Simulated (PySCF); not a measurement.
PySCF input (PW6B95/def2-TZVPD):

```python
from pyscf import gto, scf, dft

mol = gto.M(
    atom='''
    C     0.08837911    0.08579245    0.08813120
    H    -0.59583251   -0.58847006    0.64981294
    H     0.64811021   -0.59179503   -0.59439216
    H    -0.58255235    0.66551036   -0.58420799
    ''',
    basis='def2-tzvpd',
    charge=-1,
    spin=0,
    verbose=4,
)

mf = dft.RKS(mol, xc='pw6b95').density_fit(auxbasis='def2-universal-jkfit')
mf.grids.level = 3
mf.conv_tol = 1e-9
mf.max_cycle = 100
mf.max_memory = 1500
mf.kernel()
if not mf.converged:
    mf = mf.newton()
    mf.kernel(mf.make_rdm1())
mf.analyze()
```

Output:

```
PySCF version 2.14.0

[INPUT] verbose = 4
[INPUT] num. atoms = 4
[INPUT] num. electrons = 10
[INPUT] charge = -1
[INPUT] spin (= nelec alpha-beta = 2S) = 0
[INPUT] symmetry False subgroup None
[INPUT] Mole.unit = angstrom
[INPUT] Symbol           X                Y                Z      unit          X                Y                Z       unit  Magmom
[INPUT]  1 C      0.088379110000   0.085792450000   0.088131200000 AA    0.167012313033   0.162124234055   0.166543831029 Bohr   0.0
[INPUT]  2 H     -0.595832510000  -0.588470060000   0.649812940000 AA   -1.125960260012  -1.112047245906   1.227968488798 Bohr   0.0
[INPUT]  3 H      0.648110210000  -0.591795030000  -0.594392160000 AA    1.224750795434  -1.118330528579  -1.123238392989 Bohr   0.0
[INPUT]  4 H     -0.582552350000   0.665510360000  -0.584207990000 AA   -1.100864394722   1.257632313461  -1.103993100883 Bohr   0.0

nuclear repulsion = 9.46219406481476
number of shells = 28
number of NR pGTOs = 85
number of NR cGTOs = 64
basis = def2-tzvpd
ecp = {}

******** <class 'pyscf.df.df_jk.DFRKS'> ********
method = DFRKS
initial guess = minao
damping factor = 0
level_shift factor = 0
DIIS = <class 'pyscf.scf.diis.CDIIS'>
diis_start_cycle = 1
diis_space = 8
diis_damp = 0
SCF conv_tol = 1e-09
SCF conv_tol_grad = None
SCF max_cycles = 100
direct_scf = False
XC library pyscf.dft.libxc version 7.1.2
    S. Lehtola, C. Steigemann, M. J. T. Oliveira, and M. A. L. Marques,  SoftwareX 7, 1–5 (2018)
XC functionals = pw6b95
    Y. Zhao and D. G. Truhlar,  J. Phys. Chem. A 109, 5656 (2005)
radial grids:
    Treutler-Ahlrichs [JCP 102, 346 (1995); DOI:10.1063/1.469408] (M4) radial grids

becke partition: Becke, JCP 88, 2547 (1988); DOI:10.1063/1.454033
pruning grids: <function nwchem_prune>
grids dens level: 3
symmetrized grids: False
atomic radii adjust function: <function treutler_atomic_radii_adjust>
small_rho_cutoff = 0
Set gradient conv threshold to 3.16228e-05
Initial guess from minao.
tot grids = 43544
******** <class 'pyscf.df.df.DF'> ********
auxbasis = def2-universal-jkfit
init E= -39.6871639513832
  HOMO = -0.237300084539346  LUMO = 0.000896263055949476  gap/eV = 6.48165
cycle= 1 E= -39.7793758123904  delta_E= -0.0922  |g|= 0.58  |ddm|= 1.53
  HOMO = 0.203646297461521  LUMO = 0.213900097885685  gap/eV = 0.27902
cycle= 2 E= -39.5729779691013  delta_E= 0.206  |g|= 0.958  |ddm|= 86.9
  HOMO = 0.0614909865927977  LUMO = 0.190161464552315  gap/eV = 3.50130
cycle= 3 E= -39.8938028322569  delta_E= -0.321  |g|= 0.025  |ddm|= 77.3
  HOMO = 0.0655496714923842  LUMO = 0.191499488946896  gap/eV = 3.42727
cycle= 4 E= -39.894080345753  delta_E= -0.000278  |g|= 0.00396  |ddm|= 0.269
  HOMO = 0.0643883413928137  LUMO = 0.191453400484672  gap/eV = 3.45762
cycle= 5 E= -39.8940855124415  delta_E= -5.17e-06  |g|= 0.00107  |ddm|= 0.334
  HOMO = 0.0642911389033323  LUMO = 0.191392401748786  gap/eV = 3.45860
cycle= 6 E= -39.894085994055  delta_E= -4.82e-07  |g|= 0.000173  |ddm|= 0.0677
  HOMO = 0.0642726537862153  LUMO = 0.191390544967781  gap/eV = 3.45905
cycle= 7 E= -39.8940860271376  delta_E= -3.31e-08  |g|= 3.74e-05  |ddm|= 0.0327
  HOMO = 0.0642682267360861  LUMO = 0.191350488729555  gap/eV = 3.45808
cycle= 8 E= -39.8940860310721  delta_E= -3.93e-09  |g|= 1.02e-05  |ddm|= 0.016
  HOMO = 0.0642691866109182  LUMO = 0.191378943232007  gap/eV = 3.45883
cycle= 9 E= -39.8940860311504  delta_E= -7.83e-11  |g|= 2.68e-06  |ddm|= 0.000364
  HOMO = 0.06427006798204  LUMO = 0.191384165591526  gap/eV = 3.45895
Extra cycle  E= -39.8940860311519  delta_E= -1.49e-12  |g|= 3.67e-06  |ddm|= 0.000196
converged SCF energy = -39.8940860311519
**** SCF Summaries ****
Total Energy =                         -39.894086031151893
Nuclear Repulsion Energy =               9.462194064814760
One-electron Energy =                  -74.002063186797059
Two-electron Energy =                   24.645783090830406
Two-electron Coulomb Energy =           31.368026105976952
DFT Exchange-Correlation Energy =       -6.722243015146546
HOMO-LUMO gap [eV] =                     3.458950778635670
**** MO energy ****
MO #1   energy= -9.9860172481901   occ= 2
MO #2   energy= -0.39698161243864  occ= 2
MO #3   energy= -0.114672434299771 occ= 2
MO #4   energy= -0.114672348332406 occ= 2
MO #5   energy= 0.06427006798204   occ= 2
MO #6   energy= 0.191384165591526  occ= 0
MO #7   energy= 0.276814549874037  occ= 0
MO #8   energy= 0.276814686288735  occ= 0
MO #9   energy= 0.320628298458998  occ= 0
MO #10  energy= 0.320628347260638  occ= 0
MO #11  energy= 0.323538321975798  occ= 0
MO #12  energy= 0.356280543202928  occ= 0
MO #13  energy= 0.385438836235548  occ= 0
MO #14  energy= 0.385439267143815  occ= 0
MO #15  energy= 0.453249233352597  occ= 0
MO #16  energy= 0.489610005447601  occ= 0
MO #17  energy= 0.490517248613176  occ= 0
MO #18  energy= 0.502252213970265  occ= 0
MO #19  energy= 0.502252257940146  occ= 0
MO #20  energy= 0.515887291781419  occ= 0
MO #21  energy= 0.515887343983893  occ= 0
MO #22  energy= 0.53340069528475   occ= 0
MO #23  energy= 0.533400731467408  occ= 0
MO #24  energy= 0.706548089492079  occ= 0
MO #25  energy= 0.711940508459018  occ= 0
MO #26  energy= 0.711940900906197  occ= 0
MO #27  energy= 0.761539550547443  occ= 0
MO #28  energy= 0.922991983333834  occ= 0
MO #29  energy= 0.945293892983772  occ= 0
MO #30  energy= 0.945294036537641  occ= 0
MO #31  energy= 1.08419796808633   occ= 0
MO #32  energy= 1.08419845134551   occ= 0
MO #33  energy= 1.20073191047844   occ= 0
MO #34  energy= 1.33972941160829   occ= 0
MO #35  energy= 1.33972995282966   occ= 0
MO #36  energy= 1.87132182485893   occ= 0
MO #37  energy= 1.90173580298864   occ= 0
MO #38  energy= 1.92760739691612   occ= 0
MO #39  energy= 1.92760744855522   occ= 0
MO #40  energy= 1.99058730288552   occ= 0
MO #41  energy= 2.13488081554305   occ= 0
MO #42  energy= 2.13488117835994   occ= 0
MO #43  energy= 2.36948118569745   occ= 0
MO #44  energy= 2.43503953006267   occ= 0
MO #45  energy= 2.43503972592422   occ= 0
MO #46  energy= 2.49146966992497   occ= 0
MO #47  energy= 2.76880712040086   occ= 0
MO #48  energy= 2.7688079071319    occ= 0
MO #49  energy= 2.88455581829876   occ= 0
MO #50  energy= 2.88455680094108   occ= 0
MO #51  energy= 3.05463076989376   occ= 0
MO #52  energy= 3.21597537905339   occ= 0
MO #53  energy= 3.37375828033034   occ= 0
MO #54  energy= 3.37375937326785   occ= 0
MO #55  energy= 3.47989122440146   occ= 0
MO #56  energy= 3.47989192451495   occ= 0
MO #57  energy= 3.54302018168243   occ= 0
MO #58  energy= 3.62165921931493   occ= 0
MO #59  energy= 3.87386221586787   occ= 0
MO #60  energy= 3.87386261131566   occ= 0
MO #61  energy= 4.53111161583552   occ= 0
MO #62  energy= 4.5311116884963    occ= 0
MO #63  energy= 4.59168821465643   occ= 0
MO #64  energy= 22.3601833008949   occ= 0
 ** Mulliken pop on meta-lowdin orthogonal AOs  **
 ** Mulliken pop  **
pop of  0 C 1s            1.99993
pop of  0 C 2s            1.25133
pop of  0 C 3s            0.00760
pop of  0 C 4s            0.00214
pop of  0 C 5s            0.00109
pop of  0 C 6s            0.00044
pop of  0 C 2px           1.21596
pop of  0 C 2py           1.20515
pop of  0 C 2pz           1.21491
pop of  0 C 3px           0.01448
pop of  0 C 3py           0.01367
pop of  0 C 3pz           0.01440
pop of  0 C 4px           0.00546
pop of  0 C 4py           0.00523
pop of  0 C 4pz           0.00544
pop of  0 C 3dxy          0.00141
pop of  0 C 3dyz          0.00141
pop of  0 C 3dz^2         0.00083
pop of  0 C 3dxz          0.00142
pop of  0 C 3dx2-y2       0.00081
pop of  0 C 4dxy          0.00011
pop of  0 C 4dyz          0.00011
pop of  0 C 4dz^2         0.00004
pop of  0 C 4dxz          0.00011
pop of  0 C 4dx2-y2       0.00004
pop of  0 C 5dxy          0.00035
pop of  0 C 5dyz          0.00035
pop of  0 C 5dz^2         0.00001
pop of  0 C 5dxz          0.00036
pop of  0 C 5dx2-y2       0.00001
pop of  0 C 4f-3          0.00004
pop of  0 C 4f-2          0.00106
pop of  0 C 4f-1          0.00003
pop of  0 C 4f+0          0.00005
pop of  0 C 4f+1          0.00003
pop of  0 C 4f+2          0.00002
pop of  0 C 4f+3          0.00004
pop of  1 H 1s            0.96450
pop of  1 H 2s            0.00185
pop of  1 H 3s            0.00134
pop of  1 H 2px           0.00648
pop of  1 H 2py           0.00613
pop of  1 H 2pz           0.00595
pop of  1 H 3px           0.00906
pop of  1 H 3py           0.00856
pop of  1 H 3pz           0.00751
pop of  2 H 1s            0.96450
pop of  2 H 2s            0.00185
pop of  2 H 3s            0.00134
pop of  2 H 2px           0.00599
pop of  2 H 2py           0.00613
pop of  2 H 2pz           0.00644
pop of  2 H 3px           0.00756
pop of  2 H 3py           0.00857
pop of  2 H 3pz           0.00901
pop of  3 H 1s            0.96450
pop of  3 H 2s            0.00185
pop of  3 H 3s            0.00134
pop of  3 H 2px           0.00648
pop of  3 H 2py           0.00564
pop of  3 H 2pz           0.00644
pop of  3 H 3px           0.00902
pop of  3 H 3py           0.00712
pop of  3 H 3pz           0.00898
 ** Mulliken atomic charges  **
charge of    0C =     -0.96584
charge of    1H =     -0.01139
charge of    2H =     -0.01139
charge of    3H =     -0.01138

WARN: System has nonzero charge -1; the dipole moment is origin-dependent.
Location of origin: [0. 0. 0.]

Dipole moment(X, Y, Z, Debye): -1.04284, -1.01230, -1.03991
```

Whether it binds its extra electron was not tested at this geometry.
